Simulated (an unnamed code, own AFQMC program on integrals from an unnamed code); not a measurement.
# AlSiH2 (doublet): quantum Monte Carlo beside coupled cluster at distance Si1–Al2 = 3.312 Å, cc-pVDZ, part 2 of 2

unnamed code, Gaussian basis, and an in-house AFQMC program on its integrals; all values are calculated; cc-pVDZ, frozen cores. Earlier steps stand in the parts before.

### 9 CCSDT(Q) on UHF

The input, in.yaml:

```yaml
crystal:
  periodic: [false, false, false]
  atoms:
    - {symbol: Si, position_ang: [0.000000, 0.000000, 1.710640]}
    - {symbol: Al, position_ang: [0.000000, 0.000000, -1.601360]}
    - {symbol: H, position_ang: [0.000000, -1.380606, -2.399473]}
    - {symbol: H, position_ang: [0.000000, 1.380606, -2.399473]}
basis:
  gaussian: {orbitals: cc-pVDZ}
magnetization: {spin_polarized: true, initial_magnetization: 1}
correlation: {method: ccsdt_q, electrons: outside_noble_gas}
```

Run with:

```bash
$ dft run in.yaml --threads 1 --pin off --events-out ev --progress --plain --max-ram 1382MiB
```

The program printed:

```text
Functional definition: HF
  name "HF"
  cite "Fock, Z. Phys. 61, 126 (1930) doi:10.1007/BF01340294"
  parent pbe
  exchange = exact_x
  correlation = 0
850 factors; integrals over basis functions are off by at most 2.3e-7 eV
mean field evaluation 1: about -14472.1787 eV, gradient 7.5e0 eV
mean field evaluation 2: about -14472.1801 eV, gradient 7.5e0 eV
mean field evaluation 4: about -14473.3208 eV, gradient 1.0e0 eV
mean field evaluation 8: about -14473.3600 eV, gradient 2.9e-1 eV
mean field evaluation 16: about -14473.4671 eV, gradient 1.6e-4 eV
mean field evaluation 32: about -14473.3497 eV, gradient 2.3e0 eV
mean field evaluation 64: about -14473.3750 eV, gradient 4.9e-1 eV
mean field evaluation 96: about -14473.4832 eV, gradient 7.5e-5 eV
mean field evaluation 128: about -14471.8970 eV, gradient 2.5e-6 eV
mean field evaluation 160: about -14473.4464 eV, gradient 1.2e0 eV
mean field evaluation 192: about -14473.4505 eV, gradient 3.4e-1 eV
mean field evaluation 224: about -14473.0175 eV, gradient 4.2e0 eV
mean field evaluation 256: about -14473.4551 eV, gradient 1.1e0 eV
mean field evaluation 288: about -14472.4814 eV, gradient 3.7e0 eV
mean field evaluation 320: about -14473.4190 eV, gradient 3.9e-2 eV
mean field evaluation 352: about -14473.3157 eV, gradient 6.3e-1 eV
mean field evaluation 384: about -14473.3018 eV, gradient 1.6e-4 eV
mean field evaluation 416: about -14471.8970 eV, gradient 3.6e-3 eV
mean field evaluation 448: about -14472.1453 eV, gradient 1.3e0 eV
mean field evaluation 480: about -14471.8571 eV, gradient 1.4e0 eV
mean field evaluation 512: about -14471.8568 eV, gradient 1.4e0 eV
mean field evaluation 544: about -14473.2361 eV, gradient 3.6e-1 eV
mean field evaluation 576: about -14473.3585 eV, gradient 1.5e-1 eV
mean field evaluation 608: about -14473.3621 eV, gradient 1.7e-1 eV
mean field evaluation 640: about -14473.3810 eV, gradient 4.3e-1 eV
mean field evaluation 672: about -14473.3621 eV, gradient 1.7e-1 eV
mean field evaluation 704: about -14472.9917 eV, gradient 1.1e0 eV
mean field evaluation 736: about -14471.0390 eV, gradient 3.4e0 eV
mean field evaluation 768: about -14471.9020 eV, gradient 1.2e0 eV
mean field evaluation 800: about -14471.4180 eV, gradient 1.3e0 eV
mean field evaluation 832: about -14471.2296 eV, gradient 1.9e-3 eV
mean field evaluation 864: about -14471.6129 eV, gradient 6.2e-2 eV
mean field evaluation 896: about -14471.8957 eV, gradient 1.2e-1 eV
mean field evaluation 928: about -14470.4288 eV, gradient 1.7e-1 eV
mean field evaluation 960: about -14469.7694 eV, gradient 1.2e0 eV
mean field evaluation 992: about -14472.7934 eV, gradient 3.1e0 eV
mean field evaluation 1024: about -14471.8970 eV, gradient 2.5e-2 eV
mean field evaluation 1056: about -14469.6450 eV, gradient 4.4e0 eV
mean field evaluation 1088: about -14470.8522 eV, gradient 9.1e-2 eV
mean field evaluation 1120: about -14470.2743 eV, gradient 1.6e-1 eV
mean field evaluation 1152: about -14470.7602 eV, gradient 1.4e-2 eV
mean field evaluation 1184: about -14469.6764 eV, gradient 5.5e-4 eV
mean field evaluation 1216: about -14469.6815 eV, gradient 1.5e-1 eV
mean field evaluation 1248: about -14473.4192 eV, gradient 8.8e-3 eV
mean field evaluation 1280: about -14473.0075 eV, gradient 1.1e0 eV
mean field evaluation 1312: about -14472.0115 eV, gradient 6.8e-1 eV
mean field evaluation 1344: about -14472.2320 eV, gradient 1.6e0 eV
mean field evaluation 1376: about -14473.0776 eV, gradient 1.1e-6 eV
mean field -14473.48315024 eV, -531.8906952920 hartree, gradient 1.1e-6 eV, S^2 1.283590; 45 other end points of the search recorded, 0 dependent functions left out
determinant -14473.48315024 eV, -531.8906952920 hartree, with singles and doubles -14477.79392900 eV, -532.0491134897 hartree
determinant -14473.46710691 eV, -531.8901057107 hartree, with singles and doubles -14477.84634106 eV, -532.0510395973 hartree
determinant -14473.45717534 eV, -531.8897407321 hartree, with singles and doubles -14477.71156358 eV, -532.0460866163 hartree
determinant -14473.41920939 eV, -531.8883455091 hartree, with singles and doubles -14477.78963009 eV, -532.0489555074 hartree
determinant -14473.30181683 eV, -531.8840314122 hartree, with singles and doubles -14477.20204886 eV, -532.0273622956 hartree
determinant -14473.27639261 eV, -531.8830970893 hartree, with singles and doubles -14477.78155075 eV, -532.0486585971 hartree
determinant -14473.07762858 eV, -531.8757926458 hartree, with singles and doubles -14477.02904547 eV, -532.0210045383 hartree
determinant -14473.05955623 eV, -531.8751284993 hartree, with singles and doubles -14477.01914592 eV, -532.0206407365 hartree
determinant -14471.89703956 eV, -531.8324067996 hartree, with singles and doubles -14476.35565976 eV, -531.9962580700 hartree
determinant -14471.71185282 eV, -531.8256013126 hartree, with singles and doubles -14476.12288336 eV, -531.9877036950 hartree
determinant -14471.70400828 eV, -531.8253130311 hartree, with singles and doubles -14476.09101675 eV, -531.9865326186 hartree
determinant -14471.65938654 eV, -531.8236732125 hartree, with singles and doubles -14475.58444827 eV, -531.9679165705 hartree
determinant -14471.61324113 eV, -531.8219773997 hartree, with singles and doubles -14475.53159086 eV, -531.9659740965 hartree
determinant -14471.22955918 eV, -531.8078773481 hartree, with singles and doubles -14475.25249924 eV, -531.9557176686 hartree
determinant -14470.99971202 eV, -531.7994306207 hartree, with singles and doubles -14475.13213429 eV, -531.9512943381 hartree
determinant -14470.85214854 eV, -531.7940077629 hartree, with singles and doubles -14475.35976642 eV, -531.9596596646 hartree
determinant -14470.76020606 eV, -531.7906289392 hartree, with singles and doubles -14475.10806622 eV, -531.9504098530 hartree
determinant -14470.75606867 eV, -531.7904768930 hartree, with singles and doubles -14475.33530263 eV, -531.9587606369 hartree
determinant -14470.42559479 eV, -531.7783322018 hartree, with singles and doubles -14474.52505756 eV, -531.9289846798 hartree
determinant -14470.33592702 eV, -531.7750369721 hartree, with singles and doubles -14475.13627126 eV, -531.9514463692 hartree
determinant -14470.27232751 eV, -531.7726997331 hartree, with singles and doubles -14474.89896648 eV, -531.9427255792 hartree
determinant -14473.48315024 eV, -531.8906952920 hartree, with singles and doubles -14477.84734307 eV, -532.0510764204 hartree
determinant -14473.46710691 eV, -531.8901057107 hartree, with singles and doubles -14477.85035367 eV, -532.0511870581 hartree
determinant -14473.45717534 eV, -531.8897407321 hartree, with singles and doubles -14477.78654605 eV, -532.0488421710 hartree
determinant -14473.41920939 eV, -531.8883455091 hartree, with singles and doubles -14477.79337708 eV, -532.0490932070 hartree
determinant -14473.27639261 eV, -531.8830970893 hartree, with singles and doubles -14477.78340744 eV, -532.0487268293 hartree
mean field evaluation 1408: about -14473.4671 eV, gradient 1.2e-6 eV
10 core orbitals not correlated: weight in the atoms' cores, before any rotation towards them, 1.000 or more for the frozen orbitals, at most 0.000 for the correlated occupied ones
reference -14473.46710691 eV, -531.8901057107 hartree; 5, 4 occupied and 31, 32 virtual orbitals, 850 factors
second order -3.12107477 eV of doubles, -0.00000000 eV of singles
cycle   1  -3.87398437 eV  change   -7.5e-1 eV  update   9.4e-2
cycle   2  -4.35385069 eV  change   -4.8e-1 eV  update   5.4e-2
cycle   3  -4.43332584 eV  change   -7.9e-2 eV  update   3.5e-2
cycle   4  -4.52265830 eV  change   -8.9e-2 eV  update   2.7e-2
cycle   5  -4.55235499 eV  change   -3.0e-2 eV  update   1.6e-2
cycle   6  -4.56306274 eV  change   -1.1e-2 eV  update   8.5e-3
cycle   7  -4.57166070 eV  change   -8.6e-3 eV  update   4.7e-3
cycle   8  -4.57486172 eV  change   -3.2e-3 eV  update   3.4e-3
cycle   9  -4.57426473 eV  change    6.0e-4 eV  update   2.5e-3
cycle  10  -4.57451859 eV  change   -2.5e-4 eV  update   1.7e-3
cycle  11  -4.57485759 eV  change   -3.4e-4 eV  update   9.6e-4
cycle  12  -4.57636808 eV  change   -1.5e-3 eV  update   5.1e-4
cycle  13  -4.57686091 eV  change   -4.9e-4 eV  update   2.2e-4
cycle  14  -4.57690740 eV  change   -4.6e-5 eV  update   1.0e-4
cycle  15  -4.57687310 eV  change    3.4e-5 eV  update   6.1e-5
cycle  16  -4.57686222 eV  change    1.1e-5 eV  update   3.8e-5
cycle  17  -4.57690349 eV  change   -4.1e-5 eV  update   2.1e-5
cycle  18  -4.57692484 eV  change   -2.1e-5 eV  update   9.6e-6
cycle  19  -4.57693594 eV  change   -1.1e-5 eV  update   6.1e-6
cycle  20  -4.57693596 eV  change   -2.8e-8 eV  update   4.3e-6
cycle  21  -4.57693114 eV  change    4.8e-6 eV  update   2.8e-6
cycle  22  -4.57692561 eV  change    5.5e-6 eV  update   1.7e-6
cycle  23  -4.57692454 eV  change    1.1e-6 eV  update   1.0e-6
perturbative correction -0.00952207 eV, -0.0003499297 hartree
Total energy: -14478.05355353 eV, -532.0586545150 hartree
```

Wall time 23 s (1 thread of Intel Xeon 6975P-C (Granite Rapids), shared host).

From the report: ⟨S²⟩ of the determinant 1.117 (pure doublet: 0.75); correlation -4.5864 eV; T1 0.070; largest double amplitude 0.22.

### 10 Phaseless AFQMC, CISD trial on UHF

It reads the integrals that the CCSD(T) run on this determinant wrote.

Run with:

```bash
$ afqmc ham --method phaseless --trial cisd --walkers 60 --populations 1 --least-time 40 --time-step 0.005 --steps-per-block 50 --equilibration-blocks 40 --max-blocks 300 --target-error 0.00072 --factor-cut 1e-05 --start spin_pure --seed 9517 --release-times 0.24,0.51,0.99,1.62,2.4 --release-step 0.03 --release-every 4 --taylor-order 6
```

The program printed:

```text
orbitals 36  electrons 5 4  factors 252 of 451
reference energy -531.89010458 Eh
CCSD correlation -0.16108078 Eh in 15 cycles, weight of the determinant in the CISD state 0.7988
energy of the start -532.037616 Eh
 block  time / (1/Eh)  mean weight  energy / Eh
     1     0.250  0.9993  -532.040602
     2     0.500  0.9991  -532.044500
     3     0.750  0.9995  -532.046111
     4     1.000  1.0011  -532.049972
     5     1.250  0.9981  -532.051997
     6     1.500  1.0005  -532.052360
     7     1.750  1.0000  -532.052505
     8     2.000  1.0005  -532.051456
     9     2.250  0.9998  -532.054340
    10     2.500  1.0001  -532.054010
    11     2.750  0.9995  -532.054465
    16     4.000  0.9992  -532.055613
    21     5.250  0.9994  -532.055828
    26     6.500  0.9997  -532.060797
    31     7.750  1.0016  -532.056785
    36     9.000  1.0014  -532.060588
    41    10.250  1.0002  -532.054438
    46    11.500  0.9997  -532.057625
    51    12.750  1.0002  -532.054026
    56    14.000  1.0001  -532.057719
    61    15.250  1.0001  -532.053546
    66    16.500  0.9990  -532.058039
    71    17.750  1.0006  -532.057916
    76    19.000  1.0000  -532.055596
    81    20.250  0.9988  -532.058115
    86    21.500  1.0001  -532.054928
    91    22.750  1.0004  -532.058286
    96    24.000  0.9980  -532.054683
   101    25.250  0.9986  -532.060828
   106    26.500  1.0009  -532.056604
   111    27.750  1.0006  -532.061194
   116    29.000  1.0008  -532.058330
   121    30.250  0.9998  -532.053734
   126    31.500  1.0004  -532.061267
   131    32.750  0.9995  -532.052615
   136    34.000  1.0016  -532.055677
   141    35.250  1.0010  -532.054674
   146    36.500  1.0012  -532.055782
   151    37.750  1.0005  -532.054596
   156    39.000  1.0026  -532.056650
   161    40.250  0.9996  -532.053720
   166    41.500  0.9991  -532.055818
   171    42.750  0.9983  -532.057159
   176    44.000  1.0015  -532.061581
   181    45.250  1.0003  -532.057411
   186    46.500  1.0014  -532.058508
   191    47.750  1.0007  -532.062507
   196    49.000  1.0001  -532.057227
blocks merged  error / Eh  count
     1  0.000263  160
     2  0.000330  80
     4  0.000391  40
     8  0.000392  20
    16  0.000481  10
released: time / (1/Eh)  energy / Eh  error  mean overlap
  0.24  -532.058069  0.000632  0.9991
  0.51  -532.058157  0.000524  0.9951
  0.99  -532.058124  0.000459  0.9972
  1.62  -532.057674  0.000613  0.9982
  2.40  -532.058576  0.000751  0.9694
energy -532.056949 +/- 0.000392 Eh
```

Energy -14478.0071 ± 0.0107 eV. Caveats: constraint bias not in the error.

### 11 All levels side by side

On the UHF determinant, counted from CCSDT(Q) (a yardstick, not exact):

```
                                              level  energy (eV)  from CCSDT(Q) (kJ/mol)  statistical error (kJ/mol)
                                                 HF  -14473.4671                  +442.5                                     
                                                MP2  -14476.5881                  +141.4                                     
                                               CCSD  -14477.8503                   +19.6                                     
                                            CCSD(T)  -14477.9842                    +6.7                                     
                                           CCSDT(Q)  -14478.0536                     0.0                                     
Phaseless AFQMC, CISD trial, step 0.005, 60 walkers  -14478.0071                    +4.5                         1.0
```

The functionals' totals stand on their own zeros and serve differences with other points: PBE -14494.947 eV; r2SCAN -14501.178 eV; PBE0 -14496.310 eV; B3LYP -14504.090 eV; wB97M-V -14501.535 eV; B2PLYP -14496.060 eV.

### 12 Outcome

This closing draws on all 2 parts.

| quantity | value |
| --- | --- |
| CCSD(T) on UHF from CCSDT(Q) | +6.7 kJ/mol |
| Phaseless AFQMC, CISD trial on UHF from CCSDT(Q) | +4.5 ± 1.0 kJ/mol |

What this shows: On UHF the phaseless walk with the CISD trial lies +4.5 kJ/mol from CCSDT(Q), 4 times its error bar. Error bars are statistical and leave out the constraint, the time step and what remains of the start.
